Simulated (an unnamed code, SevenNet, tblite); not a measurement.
**Ladder of methods for the enthalpy of formation of rock-salt LiBr**

Reference value: -1.819 ± 0.005 eV/atom (measured, 298 K, copied from a table, unchecked, no zero-point or thermal correction; as tabulated in Wang et al. (2021), doi:10.1038/s41598-021-94550-5).

| level (code) | value (eV/atom) | difference (eV/atom) |
|---|---|---|
| GFN2-xTB (tblite) | -1.588 ± 0.02 | +0.231 |
| SevenNet-l3i5 | -1.555 | +0.264 |
| PBE (unnamed code) | -1.546 | +0.273 |
| PBE-D4 (unnamed code) | -1.570 | +0.249 |
| HSE06 (unnamed code) | -1.674 | +0.145 |

Leaving aside GFN2-xTB (doubt noted below), SevenNet-l3i5 (doubt noted below): Of the ranked levels HSE06 (+0.145 eV/atom) comes nearest. Among them PBE (+0.273 eV/atom) misses by most. No level tried lands within 0.05 eV/atom. Even the nearest is off by 0.145 eV/atom.

The reference isn't brought to a static lattice, while the calculations are for one, so the differences are not the levels' errors alone.  A ± on a computed value is a rough bar: the spread of its extrapolation, a floor set from checks against published values, or a statistical error. GFN2-xTB: the method was fitted mainly to molecules. GFN2-xTB: the run uses a supercell at the zone centre in place of a k mesh. GFN2-xTB, SevenNet-l3i5, PBE, PBE-D4, HSE06: an element's reference phase differs from the standard state of thermochemical tables. HSE06: exact exchange on metals is sensitive to the k mesh and can open a false gap. Each level is taken at its own relaxed cell. The unnamed code's density-functional and Hartree–Fock values are scalar-relativistic unless marked +SOC, with PAW data made under PBE.

Machine-learned potentials (SevenNet-l3i5) are trained on DFT data: a solid inside that data is no test of them.

Differences are worked out from the printed values.

The unnamed code is a first-principles code.
